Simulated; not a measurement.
hcp Re was calculated with LDA (PAW).

Numerical settings: plane-wave cutoff 520 eV, 30×30×14 k mesh (along the axes of the cell as run), Fermi–Dirac smearing 0.057 eV (set by the program), no spin polarisation, scalar-relativistic PAW data made under PBE.

Cell (measured lattice):

```cif
data_Re2
_chemical_formula_sum 'Re2'
_space_group_name_H-M_alt 'P63/mmc'
_space_group_IT_number 194
_space_group_name_Hall '-P 6c 2c'
_cell_length_a 2.76100
_cell_length_b 2.76100
_cell_length_c 4.45840
_cell_angle_alpha 90.000
_cell_angle_beta 90.000
_cell_angle_gamma 120.000
loop_
_atom_site_label
_atom_site_type_symbol
_atom_site_symmetry_multiplicity
_atom_site_Wyckoff_symbol
_atom_site_fract_x
_atom_site_fract_y
_atom_site_fract_z
_atom_site_occupancy
Re1 Re 2 c 0.33333 0.66667 0.25000 1
```

Q: Estimate the elastic constant C44, elastic constant C66, Young modulus, Voigt–Reuss–Hill bulk modulus, elastic constant C13, elastic constant C11, elastic constant C12 and elastic constant C33 that the calculation returns.

A: 
- elastic constant C44: 165 GPa
- elastic constant C66: 175 GPa
- Young modulus: 460 GPa
- Voigt–Reuss–Hill bulk modulus: 359 GPa
- elastic constant C13: 214 GPa
- elastic constant C11: 607 GPa
- elastic constant C12: 257 GPa
- elastic constant C33: 652 GPa

Measured, for comparison: elastic constant C44 161 GPa, elastic constant C13 206 GPa, elastic constant C11 616 GPa, elastic constant C12 273 GPa, elastic constant C33 683 GPa (temperature not stated, no zero-point or thermal correction; as tabulated in Mehl and Papaconstantopoulos (1996), arXiv:mtrl-th/9602003). Computed (rounded) less measured: elastic constant C44 +2 %, elastic constant C13 +4 %, elastic constant C11 -1 %, elastic constant C12 -6 %, elastic constant C33 -5 %.

Note: the cell was held at the measured lattice, which is larger than LDA's own. It is under about 10 GPa of tension, which as a rule softens the crystal, so the differences from measurement aren't those of LDA at its own equilibrium lattice.

Elastic constants are with the ions relaxed.

Spin–orbit coupling is not included.

Computed values are for the static lattice.

Cost on a shared machine: roughly 40 core-minutes.
